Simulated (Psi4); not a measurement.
**SF2 (sulfur difluoride), step by step**

Wanted: a geometry optimisation (wB97X-D/6-31G*), then the harmonic vibrations of SF2 (sulfur difluoride). The job is set up through an ASE script.

The calculation is run with Psi4 1.11.

**Measured values to compare with.**

NIST CCCBDB quotes, for the gas: dipole moment 1.05 D.

The results are compared with them further down.

## (1) The molecule

The species is SF2 (3 atoms), meant as a singlet with charge 0. SMILES: `FSF`. All atoms were displaced at random from a relaxed shape. The run starts from this shape.

Bond lengths: F1–S2 1.562 Å, S2–F3 1.572 Å. Angles: F1–S2–F3 98.3°.

## (2) A geometry optimisation at wB97X-D/6-31G(d) (density fitting, Cartesian functions) (run 1)

run_ase.py

```python
import numpy as np
from ase.calculators.psi4 import Psi4
from ase import Atoms
from ase.optimize import FIRE

a = Atoms(['F', 'S', 'F'], positions=[
    [0.466691, 1.055143, 0.312961],
    [-0.595354, 0.108476, -0.332306],
    [0.086237, -1.264895, 0.013874],
])
calc = Psi4(atoms=a, method='wb97x-d', basis='6-31G*', memory='1600MB', num_threads=1, charge=0, multiplicity=1, label='f2s', reference='rks')
a.calc = calc

opt = FIRE(a)
done = opt.run(fmax=0.05, steps=40)
print('converged:', done)
for s, p in zip(a.symbols, a.positions):
    print(f'{s:2s} {p[0]:12.6f} {p[1]:12.6f} {p[2]:12.6f}')
```

The run is started by

```bash
$ python run_ase.py
```

f2s.dat:

```text
gradient() will perform analytic gradient computation.

   => Loading Basis Set <=

    Name: 6-31G*
    Role: ORBITAL
    Keyword: BASIS

   => WB97X-D: Empirical Dispersion <=

    Chai and Head-Gordon Dispersion Correction

        s6 =       1.000000

         ---------------------------------------------------------
                                   SCF
                              RKS Reference
                        1 Threads,   1525 MiB Core
         ---------------------------------------------------------

  ==> Geometry <==

    Molecular point group: c1
    Full point group: C1

    Geometry (in Angstrom), charge = 0, multiplicity = 1:

       Center              X                  Y                   Z               Mass
    ------------   -----------------  -----------------  -----------------  -----------------
         F            0.603401563613     1.107089666259     0.386130661557    18.998403162730
         S           -0.480828387502     0.114914389163    -0.273497775035    31.972071174400
         F            0.205775886524    -1.300477026124     0.074133827756    18.998403162730

  Running in c1 symmetry.

  Rotational constants: A =      0.89702  B =      0.29324  C =      0.22100 [cm^-1]
  Rotational constants: A =  26891.97062  B =   8791.10952  C =   6625.27612 [MHz]
  Nuclear repulsion =  112.024950757399807

  Charge       = 0
  Multiplicity = 1
  Electrons    = 34
  Nalpha       = 17
  Nbeta        = 17

  ==> Algorithm <==

  SCF Algorithm Type is DF.
  DIIS enabled.
  MOM disabled.
  Fractional occupation disabled.
  Guess Type is SAD.
  Energy threshold   = 1.00e-08
  Density threshold  = 1.00e-08
  Integral threshold = 1.00e-12

  ==> Primary Basis <==

  Basis Set: 6-31G*
    Blend: 6-31G*
    Number of shells: 20
    Number of basis functions: 49
    Number of Cartesian functions: 49
    Spherical Harmonics?: false
    Max angular momentum: 2

  ==> DFT Potential <==

   => LibXC <=

    Version 7.1.2

   => Composite Functional: WB97X-D <=

    wB97X-D Hyb-GGA Exchange-Correlation Functional

    Deriv               =              1
    GGA                 =           TRUE
    Meta                =          FALSE

    Exchange Hybrid     =           TRUE
    MP2 Hybrid          =          FALSE

   => Exchange-Correlation Functionals <=

    1.0000   wB97X-D range-separated functional

   => Exact (HF) Exchange <=

    0.7780            HF,LR [omega = 0.2000]
    0.2220               HF

   => LibXC Density Thresholds  <==

    XC_HYB_GGA_XC_WB97X_D:  1.00E-14

   => Molecular Quadrature <=

    Radial Scheme          =       TREUTLER
    Pruning Scheme         =           NONE
    Nuclear Scheme         =       TREUTLER

    Blocking Scheme        =         OCTREE
    BS radius alpha        =              1
    Pruning alpha          =              1
    Radial Points          =             75
    Spherical Points       =            302
    Total Points           =          64699
    Total Blocks           =            546
    Max Points             =            256
    Max Functions          =             48
    Weights Tolerance      =       1.00E-15

   => Loading Basis Set <=

    Name: (6-31G* AUX)
    Role: JKFIT
    Keyword: DF_BASIS_SCF

  ==> Integral Setup <==

  DFHelper Memory: AOs need 0.017 GiB; user supplied 1.036 GiB.
  SCF_SUBTYPE=INCORE selected. In-core MEM_DF algorithm will be used.
  Using in-core AOs.

  ==> MemDFJK: Density-Fitted J/K Matrices <==

    J tasked:                   Yes
    K tasked:                   Yes
    wK tasked:                  Yes
    Omega:                2.000E-01
    Memory [MiB]:              1061
    Algorithm:                 Core
    Schwarz Cutoff:           1E-12
    Mask sparsity (%):       0.2499
    Fitting Condition:        1E-10

   => Auxiliary Basis Set <=

  Basis Set: (6-31G* AUX)
    Blend: CC-PVDZ-JKFIT
    Number of shells: 84
    Number of basis functions: 292
    Number of Cartesian functions: 292
    Spherical Harmonics?: false
    Max angular momentum: 3

  Cached 100.0% of DFT collocation blocks in 0.081 [GiB].

  Minimum eigenvalue in the overlap matrix is 7.5134171863E-03.
  Reciprocal condition number of the overlap matrix is 1.5923209722E-03.
    Using symmetric orthogonalization.

  ==> Pre-Iterations <==

  SCF Guess: Superposition of Atomic Densities via on-the-fly atomic UHF (no occupation information).

   -------------------------
    Irrep   Nso     Nmo
   -------------------------
     A         49      49
   -------------------------
    Total      49      49
   -------------------------

  ==> Iterations <==

                           Total Energy        Delta E     RMS |[F,P]|

   @DF-RKS iter SAD:  -597.36823394815133   -5.97368e+02   0.00000e+00
   @DF-RKS iter   1:  -597.68117180530044   -3.12938e-01   7.14554e-03 DIIS/ADIIS
   @DF-RKS iter   2:  -597.68219267555253   -1.02087e-03   7.56464e-03 DIIS/ADIIS
   @DF-RKS iter   3:  -597.72466556096902   -4.24729e-02   8.20962e-04 DIIS/ADIIS
   @DF-RKS iter   4:  -597.72522734082179   -5.61780e-04   8.66377e-05 DIIS
   @DF-RKS iter   5:  -597.72524016767807   -1.28269e-05   2.14760e-05 DIIS
   @DF-RKS iter   6:  -597.72524076280388   -5.95126e-07   3.17616e-06 DIIS
   @DF-RKS iter   7:  -597.72524078001982   -1.72159e-08   6.91735e-07 DIIS
   @DF-RKS iter   8:  -597.72524078058336   -5.63546e-10   5.13252e-07 DIIS
   @DF-RKS iter   9:  -597.72524078079005   -2.06683e-10   8.26770e-08 DIIS
   @DF-RKS iter  10:  -597.72524078080164   -1.15961e-11   1.12364e-08 DIIS
   @DF-RKS iter  11:  -597.72524078080255   -9.09495e-13   2.13950e-09 DIIS
  Energy and wave function converged.

  ==> Post-Iterations <==

   Electrons on quadrature grid:
      Ntotal   =   33.9999801568 ; deviation = -1.984e-05

    Orbital Energies [Eh]
    ---------------------

    Doubly Occupied:

       1A    -89.182579     2A    -24.863530     3A    -24.863486
       4A     -8.188194     5A     -6.142458     6A     -6.137694
       7A     -6.122575     8A     -1.352984     9A     -1.314105
      10A     -0.829420    11A     -0.641443    12A     -0.599328
      13A     -0.581672    14A     -0.532829    15A     -0.519146
      16A     -0.503296    17A     -0.330010

    Virtual:

      18A      0.018599    19A      0.058101    20A      0.341233
      21A      0.418316    22A      0.419093    23A      0.430025
      24A      0.720323    25A      0.746474    26A      0.762762
      27A      0.875813    28A      0.960457    29A      1.226430
      30A      1.236851    31A      1.317682    32A      1.328525
      33A      1.363068    34A      1.395105    35A      1.610947
      36A      1.734149    37A      1.890576    38A      1.894594
      39A      1.901162    40A      1.910648    41A      1.948080
      42A      2.013879    43A      2.051797    44A      2.126066
      45A      2.620199    46A      2.826297    47A      3.907113
      48A      4.018022    49A      4.098866

    Final Occupation by Irrep:
              A
    DOCC [    17 ]
    NA   [    17 ]
    NB   [    17 ]

  @DF-RKS Final Energy:  -597.72524078080255

   => Energetics <=

    Nuclear Repulsion Energy =            112.0249507573998073
    One-Electron Energy =               -1051.0028734083607560
    Two-Electron Energy =                 374.8763129386688320
    DFT Exchange-Correlation Energy =     -33.6235076955880459
    Empirical Dispersion Energy =          -0.0001233729224368
    VV10 Nonlocal Energy =                  0.0000000000000000
    Total Energy =                       -597.7252407808026646

Computation Completed

Properties will be evaluated at   0.000000,   0.000000,   0.000000 [a0]

Properties computed using the SCF density matrix

 Multipole Moments:

 ------------------------------------------------------------------------------------
     Multipole            Electronic (a.u.)      Nuclear  (a.u.)        Total (a.u.)
 ------------------------------------------------------------------------------------

 L = 1.  Multiply by 2.5417464519 to convert [e a0] to [Debye]
 Dipole X            :          0.3483045           -0.7760295           -0.4277250
 Dipole Y            :         -0.0830177            0.1854653            0.1024476
 Dipole Z            :          0.1981252           -0.4414098           -0.2432846
 Magnitude           :                                                    0.5026247

 ------------------------------------------------------------------------------------

	total time  =          1 seconds =       0.02 minutes

         ------------------------------------------------------------
                                   SCF GRAD
         ------------------------------------------------------------

  ==> Geometry <==

    Molecular point group: c1
    Full point group: C1

    Geometry (in Angstrom), charge = 0, multiplicity = 1:

       Center              X                  Y                   Z               Mass
    ------------   -----------------  -----------------  -----------------  -----------------
         F            0.603401563613     1.107089666259     0.386130661557    18.998403162730
         S           -0.480828387502     0.114914389163    -0.273497775035    31.972071174400
         F            0.205775886524    -1.300477026124     0.074133827756    18.998403162730

  Nuclear repulsion =  112.024950757399807

  ==> Basis Set <==

  Basis Set: 6-31G*
    Blend: 6-31G*
    Number of shells: 20
    Number of basis functions: 49
    Number of Cartesian functions: 49
    Spherical Harmonics?: false
    Max angular momentum: 2

  ==> DFJKGrad: Density-Fitted SCF Gradients <==

    Gradient:                    1
    J tasked:                  Yes
    K tasked:                  Yes
    wK tasked:                 Yes
    Omega:               2.000E-01
    Integrals threads:           1
    Memory [MiB]:             1144
    Schwarz Cutoff:          1E-12
    Fitting Condition:       1E-10

   => Auxiliary Basis Set <=

  Basis Set: (6-31G* AUX)
    Blend: CC-PVDZ-JKFIT
    Number of shells: 84
    Number of basis functions: 292
    Number of Cartesian functions: 292
    Spherical Harmonics?: false
    Max angular momentum: 3

  ==> DFT Potential <==

   => LibXC <=

    Version 7.1.2

   => Composite Functional: WB97X-D <=

    wB97X-D Hyb-GGA Exchange-Correlation Functional

    Deriv               =              1
    GGA                 =           TRUE
    Meta                =          FALSE

    Exchange Hybrid     =           TRUE
    MP2 Hybrid          =          FALSE

   => Exchange-Correlation Functionals <=

    1.0000   wB97X-D range-separated functional

   => Exact (HF) Exchange <=

    0.7780            HF,LR [omega = 0.2000]
    0.2220               HF

   => LibXC Density Thresholds  <==

    XC_HYB_GGA_XC_WB97X_D:  1.00E-14

   => Molecular Quadrature <=

    Radial Scheme          =       TREUTLER
    Pruning Scheme         =           NONE
    Nuclear Scheme         =       TREUTLER

    Blocking Scheme        =         OCTREE
    BS radius alpha        =              1
    Pruning alpha          =              1
    Radial Points          =             75
    Spherical Points       =            302
    Total Points           =          64699
    Total Blocks           =            546
    Max Points             =            256
    Max Functions          =             48
    Weights Tolerance      =       1.00E-15

  -Total Gradient:
     Atom            X                  Y                   Z
    ------   -----------------  -----------------  -----------------
       1       -0.000426966057    -0.000609852485    -0.000267275211
       2        0.000671236669    -0.000087286335     0.000384312058
       3       -0.000158760492     0.000674359844    -0.000068478568

	total time  =          1 seconds =       0.02 minutes
```

Standard output:

```text
Step     Time          Energy          fmax
FIRE:    0 hh:mm:ss   -16264.852757        2.044485
FIRE:    1 hh:mm:ss   -16264.918584        0.588130
FIRE:    2 hh:mm:ss   -16264.901540        1.348362
FIRE:    3 hh:mm:ss   -16264.908742        1.167514
FIRE:    4 hh:mm:ss   -16264.919232        0.823023
FIRE:    5 hh:mm:ss   -16264.927087        0.353625
FIRE:    6 hh:mm:ss   -16264.927901        0.310288
FIRE:    7 hh:mm:ss   -16264.928019        0.301738
FIRE:    8 hh:mm:ss   -16264.928261        0.285163
FIRE:    9 hh:mm:ss   -16264.928572        0.261514
FIRE:   10 hh:mm:ss   -16264.928930        0.232334
FIRE:   11 hh:mm:ss   -16264.929295        0.199730
FIRE:   12 hh:mm:ss   -16264.929616        0.166534
FIRE:   13 hh:mm:ss   -16264.929907        0.136567
FIRE:   14 hh:mm:ss   -16264.930158        0.113506
FIRE:   15 hh:mm:ss   -16264.930381        0.149494
FIRE:   16 hh:mm:ss   -16264.930628        0.176253
FIRE:   17 hh:mm:ss   -16264.930905        0.183928
FIRE:   18 hh:mm:ss   -16264.931289        0.167148
FIRE:   19 hh:mm:ss   -16264.931722        0.122538
FIRE:   20 hh:mm:ss   -16264.932101        0.050391
FIRE:   21 hh:mm:ss   -16264.932263        0.040674
converged: True
F      0.480431     1.099406     0.322407
S     -0.603799     0.107231    -0.337222
F      0.082805    -1.308161     0.010410
```

It took 35 s on 1 thread of Intel Xeon 6975P-C (Granite Rapids), shared host; peak memory 0.49 GiB.

Step by step:

| step | energy from the first frame kept (eV) | largest force (eV/Å) |
| --- | --- | --- |
| 0 | 0.0000 | 2.0445 |
| 1 | -0.0658 | 0.5881 |
| 2 | -0.0488 | 1.3484 |
| 3 | -0.0560 | 1.1675 |
| 4 | -0.0665 | 0.8230 |
| 5 | -0.0743 | 0.3536 |
| 6 | -0.0751 | 0.3103 |
| 7 | -0.0753 | 0.3017 |
| 8 | -0.0755 | 0.2852 |
| 9 | -0.0758 | 0.2615 |
| 10 | -0.0762 | 0.2323 |
| 11 | -0.0765 | 0.1997 |
| 12 | -0.0769 | 0.1665 |
| 13 | -0.0772 | 0.1366 |
| 14 | -0.0774 | 0.1135 |
| 15 | -0.0776 | 0.1495 |
| 16 | -0.0779 | 0.1763 |
| 17 | -0.0781 | 0.1839 |
| 18 | -0.0785 | 0.1671 |
| 19 | -0.0790 | 0.1225 |
| 20 | -0.0793 | 0.0504 |
| 21 | -0.0795 | 0.0407 |

After the run. Bond lengths: F1–S2 1.611 Å, S2–F3 1.611 Å. Angles: F1–S2–F3 99.5°.

## (3) Vibrational wavenumbers at wB97X-D/6-31G(d) (density fitting, Cartesian functions) (run 2)

f2s.sdf

```

     RDKit          3D

  3  2  0  0  0  0  0  0  0  0999 V2000
    0.4815    1.0997    0.3230 F   0  0  0  0  0  0  0  0  0  0  0  0
   -0.6027    0.1075   -0.3366 S   0  0  0  0  0  0  0  0  0  0  0  0
    0.0839   -1.3079    0.0110 F   0  0  0  0  0  0  0  0  0  0  0  0
  2  1  1  0
  3  2  1  0
M  END
$$$$
```

run_ase.py

```python
import numpy as np
from ase.calculators.psi4 import Psi4
from ase.io import read
from ase.vibrations import Vibrations

a = read('f2s.sdf')
calc = Psi4(atoms=a, method='wb97x-d', basis='6-31G*', memory='1600MB', num_threads=1, charge=0, multiplicity=1, label='calc')
a.calc = calc

vib = Vibrations(a, delta=0.005)
vib.run()
vib.summary()
```

The run is started by

```bash
$ python run_ase.py
```

calc.dat, cut to the lines that bear on the results:

```text
[...]
  Running in c1 symmetry.
[...]
  Nuclear repulsion =  111.997856209421940
[...]
  Multiplicity = 1
[...]
  Nalpha       = 17
  Nbeta        = 17
[...]
    Number of basis functions: 49
[...]
   @DF-RKS iter   1:  -597.68112679337275   -3.14380e-01   7.14927e-03 ADIIS/DIIS
[...]
   @DF-RKS iter  11:  -597.72524029844044   -6.82121e-13   2.13175e-09 DIIS
[...]
    Orbital Energies [Eh]
    ---------------------
    Doubly Occupied:
       1A    -89.182663     2A    -24.863586     3A    -24.863248
       4A     -8.188267     5A     -6.142528     6A     -6.137769
       7A     -6.122651     8A     -1.352743     9A     -1.313851
      10A     -0.829431    11A     -0.641225    12A     -0.599213
      13A     -0.581506    14A     -0.532657    15A     -0.518942
      16A     -0.503338    17A     -0.330137
[...]
  @DF-RKS Final Energy:  -597.72524029844044
   => Energetics <=
    Nuclear Repulsion Energy =            111.9978562094219399
    One-Electron Energy =               -1050.9508824651720715
    Two-Electron Energy =                 374.8510908295138506
    DFT Exchange-Correlation Energy =     -33.6231816171964439
    Empirical Dispersion Energy =          -0.0001232550076278
    VV10 Nonlocal Energy =                  0.0000000000000000
    Total Energy =                       -597.7252402984404398
[...]
 Multipole Moments:
 ------------------------------------------------------------------------------------
     Multipole            Electronic (a.u.)      Nuclear  (a.u.)        Total (a.u.)
 ------------------------------------------------------------------------------------
 L = 1.  Multiply by 2.5417464519 to convert [e a0] to [Debye]
 Dipole X            :          0.3472635           -0.7760145           -0.4287511
 Dipole Y            :         -0.0812664            0.1854582            0.1041918
 Dipole Z            :          0.1985529           -0.4435746           -0.2450217
 Magnitude           :                                                    0.5046970
[...]
  -Total Gradient:
     Atom            X                  Y                   Z
    ------   -----------------  -----------------  -----------------
       1       -0.000357981530    -0.000681755313    -0.000229070186
       2        0.000232500614     0.000505316231     0.000150768596
       3        0.000207737271     0.000139092976     0.000124756316
[...]
```

Standard output:

```text
---------------------
  #    meV     cm^-1
---------------------
  0    3.0i     24.2i
  1    2.7i     21.9i
  2    2.5i     19.8i
  3    0.7i      5.7i
  4    0.7i      5.5i
  5    0.1       0.8
  6   41.1     331.3
  7  105.7     852.9
  8  106.7     860.3
---------------------
Zero-point energy: 0.127 eV
```

Run time: 30 s. Hardware: 1 thread of Intel Xeon 6975P-C (Granite Rapids), shared host; peak memory 0.49 GiB.

## (4) Results

| quantity | value |
| --- | --- |
| run 1, wB97X-D/6-31G*: total energy at the end | -597.72524 Eh |
| run 1, wB97X-D/6-31G*: dipole moment | 1.28 D |
| run 1, wB97X-D/6-31G*: HOMO energy | -8.98 eV |
| run 1, wB97X-D/6-31G*: LUMO energy | 0.51 eV |
| run 1, wB97X-D/6-31G*: HOMO–LUMO gap | 9.49 eV |
| run 1, wB97X-D/6-31G*: dispersion energy | -0.32 kJ/mol |

**Reading.** The optimisation (run 1, wB97X-D/6-31G*) took 21 steps and changed the energy by -0.080 eV. Experiment gives 1.05 D for the dipole moment (NIST CCCBDB), so the computed value is 0.23 D (22 %) too high.
